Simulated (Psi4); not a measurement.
**M06-2X/cc-pVTZ run of CH3N (SMILES C=N)**

Aim: the energy change on altering one bond length of CH3N at M06-2X/cc-pVTZ, from 2 runs. 

The results are computed with Psi4 1.11.

6 further runs of the same task are left out: 3 that didn't finish, 3 set aside as unsound or not needed.

**Experimental background.**

From NIST CCCBDB, for the gas: dipole moment 2 D.

The runs below are set against these values where they give the same quantity.

**1. The molecule**

CH3N has 5 atoms, charge 0, and is taken as a singlet. As SMILES, `C=N`. Geometry: relaxed at PBE0-D4/def2-TZVP.

Bond lengths: C1–N2 1.261 Å, C1–H3 1.096 Å, C1–H4 1.092 Å, N2–H5 1.021 Å. Angles: C1–N2–H5 111.0°, N2–C1–H3 124.9°, N2–C1–H4 118.8°, H3–C1–H4 116.3°.

**2. Energy and gradient at M06-2X/cc-pVTZ**

Input file job.in:

```
memory 1.6 GB

molecule {
  0 1
  C
  N 1 1.26057
  H 1 1.096289 2 124.89042
  H 1 1.091746 3 116.2758 2 179.9989
  H 2 1.020748 1 110.97286 4 179.99943
  units angstrom
  symmetry c1
  no_reorient
  no_com
}

set basis cc-pVTZ
set puream true
set e_convergence 1e-09
set d_convergence 1e-08
set scf_type pk
set dft_radial_points 99
set dft_spherical_points 590

e_tot, wfn = gradient("m06-2x", return_wfn=True)
oeprop(wfn, "MULLIKEN_CHARGES", "MAYER_INDICES", "DIPOLE", title="M06-2X")
print_variables()
```

On the command line:

```bash
$ psi4 -n 1 job.in job.out
```

job.out:

```text
[...]
  Running in c1 symmetry.
[...]
  Nuclear repulsion =   33.051912446804280
[...]
  Multiplicity = 1
[...]
  Nalpha       = 8
  Nbeta        = 8
[...]
    Number of basis functions: 102
[...]
   @RKS iter   1:   -94.48952724665976   -4.21679e-01   5.32122e-03 ADIIS/DIIS
[...]
   @RKS iter  10:   -94.61895999893164   -8.59757e-12   4.10393e-09 DIIS
[...]
    Orbital Energies [Eh]
    ---------------------
    Doubly Occupied:
       1A    -14.745190     2A    -10.586132     3A     -1.016033
       4A     -0.707473     5A     -0.577156     6A     -0.500047
       7A     -0.401957     8A     -0.339456
[...]
  @RKS Final Energy:   -94.61895999893164
   => Energetics <=
    Nuclear Repulsion Energy =             33.0519124468042804
    One-Electron Energy =                -192.2823891720277629
    Two-Electron Energy =                  71.0613062200718986
    DFT Exchange-Correlation Energy =      -6.4497894937800808
    Empirical Dispersion Energy =           0.0000000000000000
    VV10 Nonlocal Energy =                  0.0000000000000000
    Total Energy =                        -94.6189599989316434
[...]
  -Total Gradient:
     Atom            X                  Y                   Z
    ------   -----------------  -----------------  -----------------
       1        0.000001855374    -0.000224082548     0.001462638327
       2       -0.000001850221    -0.000154474207     0.000514057481
       3       -0.000001062871     0.001713944746    -0.001719559562
       4        0.000000004084    -0.001614394124    -0.000919874065
       5        0.000001044430     0.000236840284     0.000643949279
[...]
 Multipole Moments:
 ------------------------------------------------------------------------------------
     Multipole            Electronic (a.u.)      Nuclear  (a.u.)        Total (a.u.)
 ------------------------------------------------------------------------------------
 L = 1.  Multiply by 2.5417464519 to convert [e a0] to [Debye]
 Dipole X            :          0.0000020            0.0000079            0.0000099
 Dipole Y            :         -0.2133484            0.7525340            0.5391856
 Dipole Z            :          0.7477978           -1.3154888           -0.5676910
 Magnitude           :                                                    0.7829395
[...]
  Mulliken Charges: (a.u.)
   Center  Symbol    Alpha    Beta     Spin     Total
       1     C     3.03312  3.03312  0.00000 -0.06625
       2     N     3.63847  3.63847  0.00000 -0.27695
       3     H     0.46379  0.46379  0.00000  0.07242
       4     H     0.44612  0.44612  0.00000  0.10776
       5     H     0.41849  0.41849  0.00000  0.16302
   Total alpha =  8.00000, Total beta =  8.00000, Total charge =  0.00000
  Mayer Bond Indices:
[...]
```

Wall time 1.9 min (1 thread of AMD EPYC (Zen 3), shared host); peak memory 0.73 GiB.

**3. The distorted shape**

Input file ch3n.py:

```python
import psi4

psi4.set_memory('1600 MB')
psi4.set_num_threads(1)
psi4.core.set_output_file('psi4.out', False)

m = psi4.geometry("""
C     -0.235299    -0.698706     0.117161
N      0.623200     0.654300    -0.225900
H     -1.288299    -0.712806     0.421861
H      0.259401    -1.669106     0.042961
H      0.046700     1.489800    -0.118600
symmetry c1
""")

options = {'basis': 'cc-pVTZ', 'reference': 'rks', 'puream': True, 'e_convergence': 1e-09, 'd_convergence': 1e-08, 'scf_type': 'pk', 'dft_radial_points': 99, 'dft_spherical_points': 590}
psi4.set_options(options)

e, wfn = psi4.gradient("m06-2x", return_wfn=True)
psi4.oeprop(wfn, "DIPOLE", "MAYER_INDICES", "MULLIKEN_CHARGES")
print('gradient / Eh bohr^-1')
print(e.np.round(6))
print(f'energy = {wfn.energy():.10f} Eh')
```

On the command line:

```bash
$ python ch3n.py
```

psi4.out:

```text
[...]
  Running in c1 symmetry.
[...]
  Nuclear repulsion =   28.164236005554532
[...]
  Multiplicity = 1
[...]
  Nalpha       = 8
  Nbeta        = 8
[...]
    Number of basis functions: 102
[...]
   @RKS iter   1:   -94.41934252669822   -8.22813e-01   4.43661e-03 ADIIS/DIIS
[...]
   @RKS iter  11:   -94.51685566139716   -5.69855e-12   4.86644e-09 DIIS
[...]
    Orbital Energies [Eh]
    ---------------------
    Doubly Occupied:
       1A    -14.788231     2A    -10.637086     3A     -0.914995
       4A     -0.745719     5A     -0.532624     6A     -0.481038
       7A     -0.359839     8A     -0.331107
[...]
  @RKS Final Energy:   -94.51685566139716
   => Energetics <=
    Nuclear Repulsion Energy =             28.1642360055545318
    One-Electron Energy =                -182.5518914319202111
    Two-Electron Energy =                  66.2276081641148693
    DFT Exchange-Correlation Energy =      -6.3568083991463435
    Empirical Dispersion Energy =           0.0000000000000000
    VV10 Nonlocal Energy =                  0.0000000000000000
    Total Energy =                        -94.5168556613971589
[...]
  -Total Gradient:
     Atom            X                  Y                   Z
    ------   -----------------  -----------------  -----------------
       1       -0.078860086212    -0.148713433329     0.033235528745
       2        0.077284594751     0.163314203709    -0.033811602498
       3       -0.007763455419    -0.009539389695     0.002912942490
       4       -0.006590818604    -0.012957431992     0.002815098905
       5        0.015980013511     0.007916732777    -0.005167933660
[...]
 Multipole Moments:
 ------------------------------------------------------------------------------------
     Multipole            Electronic (a.u.)      Nuclear  (a.u.)        Total (a.u.)
 ------------------------------------------------------------------------------------
 L = 1.  Multiply by 2.5417464519 to convert [e a0] to [Debye]
 Dipole X            :          0.5751167           -1.3981477           -0.8230310
 Dipole Y            :          0.4826904           -0.8264823           -0.3437919
 Dipole Z            :         -0.1999286            0.4615519            0.2616233
 Magnitude           :                                                    0.9295266
[...]
  Mulliken Charges: (a.u.)
   Center  Symbol    Alpha    Beta     Spin     Total
       1     C     3.06406  3.06406  0.00000 -0.12811
       2     N     3.67155  3.67155  0.00000 -0.34310
       3     H     0.43216  0.43216  0.00000  0.13568
       4     H     0.42451  0.42451  0.00000  0.15098
       5     H     0.40772  0.40772  0.00000  0.18456
   Total alpha =  8.00000, Total beta =  8.00000, Total charge = -0.00000
  Mayer Bond Indices:
[...]
```

Standard output:

```text
gradient / Eh bohr^-1
[[-0.07886  -0.148713  0.033236]
 [ 0.077285  0.163314 -0.033812]
 [-0.007763 -0.009539  0.002913]
 [-0.006591 -0.012957  0.002815]
 [ 0.01598   0.007917 -0.005168]]
energy = -94.5168556614 Eh
```

It took 2 min on 1 thread of AMD EPYC (Zen 3), shared host; peak memory 0.76 GiB.

**4. Results**

At M06-2X/cc-pVTZ:

| quantity | value |
| --- | --- |
| first shape: total energy | -94.61896 Eh |
| first shape: dipole moment | 1.99 D |
| first shape: HOMO energy | -9.24 eV |
| first shape: LUMO energy | 0.75 eV |
| first shape: HOMO–LUMO gap | 9.99 eV |
| first shape: largest force on an atom | 0.125 eV/Å |
| distorted shape: total energy | -94.51686 Eh |
| distorted shape: dipole moment | 2.36 D |
| distorted shape: HOMO energy | -9.01 eV |
| distorted shape: LUMO energy | -1.42 eV |
| distorted shape: HOMO–LUMO gap | 7.59 eV |
| distorted shape: largest force on an atom | 9.452 eV/Å |
| energy change with the C1–N2 bond stretched from 1.261 to 1.639 Å | 2.778 eV |

In words: With the C1–N2 bond stretched from 1.261 to 1.639 Å the energy rises by 2.78 eV (64 kcal/mol). The first shape isn't relaxed at this level, so the change isn't measured from a minimum. Mulliken charges (first shape) run from -0.28 on N2 to +0.16 on H5. The measured dipole moment is 2.00 D (NIST CCCBDB); the computed value is within 0.01 D.
